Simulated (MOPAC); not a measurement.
Input file for MOPAC: AM1 on CS, a point of a bond scan (R = 4.136 Å).

```
AM1 1SCF PRECISE CHARGE=0 THREADS=1
CS

C     -0.00000000 1    -0.00000000 1    -1.11416208 1
S      0.00000000 1     0.00000000 1     3.02216464 1
```

The log:

```
*******************************************************************************
 **                                                                           **
 **                              MOPAC v23.2.5                                **
 **                                                                           **
 *******************************************************************************
 ** MOPAC's Digital Object Identifier: https://doi.org/10.5281/zenodo.6511958 **
 **                                                                           **
 ** Please cite the open-source release paper for use of this MOPAC version:  **
 ** J. E. Moussa and J. J. P. Stewart (2026)                                  **
 ** MOPAC: An open-source semiempirical molecular orbital program             **
 ** J. Open Source Softw., 11(119), 8025, https://doi.org/10.21105/joss.08025 **
 *******************************************************************************

                              AM1 CALCULATION RESULTS

 *******************************************************************************
 *  AM1        - The AM1 Hamiltonian to be used
 *
 *
 *
 *                 CHARGE ON SYSTEM = 0
 *
 *
 *
 *  PRECISE    - TIGHTER CRITERIA TO BE USED
 *  1SCF       - DO 1 SCF AND THEN STOP
 *  THREADS=1  - MULTI-THREADING NOT USED
 *  T=         - A TIME OF 172800.0 SECONDS REQUESTED
 *  DUMP=N     - RESTART FILE WRITTEN EVERY 7200.0 SECONDS REQUESTED
 *******************************************************************************
AM1 1SCF PRECISE CHARGE=0 THREADS=1
 CS

   ATOM   CHEMICAL          X               Y               Z
  NUMBER   SYMBOL      (ANGSTROMS)     (ANGSTROMS)     (ANGSTROMS)

     1       C         -0.00000000  *  -0.00000000  *  -1.11416208  *
     2       S          0.00000000  *   0.00000000  *   3.02216464  *



          CARTESIAN COORDINATES

    NO.       ATOM           X           Y           Z

     1         C         -0.0000     -0.0000     -1.1142
     2         S          0.0000      0.0000      3.0222

  C: (AM1): M.J.S. DEWAR ET AL, J. AM. CHEM. SOC. 107 3902-3909 (1985)
  S: (AM1): M.J.S. DEWAR, Y-C YUAN, INORGANIC CHEMISTRY, 29, 3881:3890,  (1990)

           Empirical Formula: C S  =     2 atoms



      MOLECULAR POINT GROUP   :   C*v


      RHF CALCULATION, NO. OF DOUBLY OCCUPIED LEVELS = 5


 -------------------------------------------------------------------------------
 AM1 1SCF PRECISE CHARGE=0 THREADS=1
 CS



     1SCF WAS SPECIFIED, SO BFGS WAS NOT USED
     SCF FIELD WAS ACHIEVED


                              AM1 CALCULATION
                                                       MOPAC v23.2.5 Linux




          FINAL HEAT OF FORMATION =        355.88945 KCAL/MOL =    1489.04144 KJ/MOL


          COSMO AREA              =        102.66 SQUARE ANGSTROMS
          COSMO VOLUME            =         80.35 CUBIC ANGSTROMS

          IONIZATION POTENTIAL    =          8.600841 EV
          HOMO LUMO ENERGIES (EV) =         -8.601 -4.624
          NO. OF FILLED LEVELS    =          5
          MOLECULAR WEIGHT        =         44.0710         POINT GROUP:  C*v

          MOLECULAR DIMENSIONS (Angstroms)

            Atom       Atom       Distance
            S     2    C     1     4.13633
            S     2    C     1     0.00000
            C     1    S     2     0.00000


          SCF CALCULATIONS        =          1





   ATOM   CHEMICAL          X               Y               Z
  NUMBER   SYMBOL      (ANGSTROMS)     (ANGSTROMS)     (ANGSTROMS)

     1       C         -0.00000000  *  -0.00000000  *  -1.11416208  *
     2       S          0.00000000  *   0.00000000  *   3.02216464  *

                             CARTESIAN COORDINATES

   1    C       -0.000000000    -0.000000000    -1.114162080
   2    S        0.000000000     0.000000000     3.022164640


           Empirical Formula: C S  =     2 atoms



      MOLECULAR POINT GROUP   :   C*v


                  EIGENVALUES
 -20.09208 -14.86981  -9.01885  -9.01885  -8.60084  -4.62393  -0.77644  -0.77644


              NET ATOMIC CHARGES AND DIPOLE CONTRIBUTIONS

  ATOM NO.   TYPE          CHARGE      No. of ELECS.   s-Pop       p-Pop
    1          C           0.087690        3.9123     1.99971     1.91260
    2          S          -0.087690        6.0877     1.99999     4.08770
 DIPOLE           X         Y         Z       TOTAL
 POINT-CHG.     0.000     0.000    -1.742     1.742
 HYBRID        -0.000    -0.000     0.001     0.001
 SUM           -0.000    -0.000    -1.741     1.741


          ATOMIC ORBITAL ELECTRON POPULATIONS

     Atom    s        px        py        pz
    1  C   1.99971   0.00001   0.00001   1.91258
    2  S   1.99999   1.99999   1.99999   0.08772

 **********************
 *                    *
 * JOB ENDED NORMALLY *
 *                    *
 **********************




 == MOPAC DONE ==
```

The run finished.

Cost: around 0.03 core-seconds (rough).
